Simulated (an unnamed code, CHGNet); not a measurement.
**Enthalpy of formation of 1T (CdI2-type) PtS2: levels of theory against measurement**

Reference value: -0.38 eV/atom (measured, 298 K, not corrected to a static lattice; as tabulated in Zhang et al. (2018), doi:10.1038/s41524-018-0065-z).

```tsv
level (code)	value (eV/atom)	difference (eV/atom)
CHGNet-r²SCAN	-0.443	-0.063
LDA (unnamed code)	-0.474	-0.094
PBE (unnamed code)	-0.375	+0.005
PBEsol (unnamed code)	-0.426	-0.046
r²SCAN (unnamed code)	-0.450	-0.070
```

Once the reference is moved by up to 0.030 eV/atom (a margin picked here for doubts on the reference and the settings, and for temperature and zero-point motion) and values within 0.010 eV/atom count as equal, the nearest can be PBE (+0.005 eV/atom) or PBEsol (-0.046 eV/atom). Among them LDA (-0.094 eV/atom) misses by most.

The reference isn't brought to a static lattice, while the calculations are for one, so the differences are not the levels' errors alone.  Density-functional levels without +SOC have no spin–orbit coupling, which shifts binding energies of heavy elements. LDA, PBEsol: the runs were started with magnetic moments, which vanished, so the values are for a non-magnetic state. LDA, PBEsol: the run warned that the count of filled bands differs between k points. LDA: LDA has no dispersion term either, though it tends to give short spacings of layers, chains or molecules. PBE, PBEsol, r²SCAN: the cell comes from a level without a dispersion term, which matters for the spacing of layers, chains or molecules. Each level is taken at its own relaxed cell. The unnamed code's density-functional and Hartree–Fock values are scalar-relativistic unless marked +SOC, with PAW data made under PBE.

Machine-learned potentials (CHGNet-r²SCAN) are trained on DFT data: a solid inside that data is no test of them.

Differences are worked out from the printed values.

The unnamed code is a first-principles code.
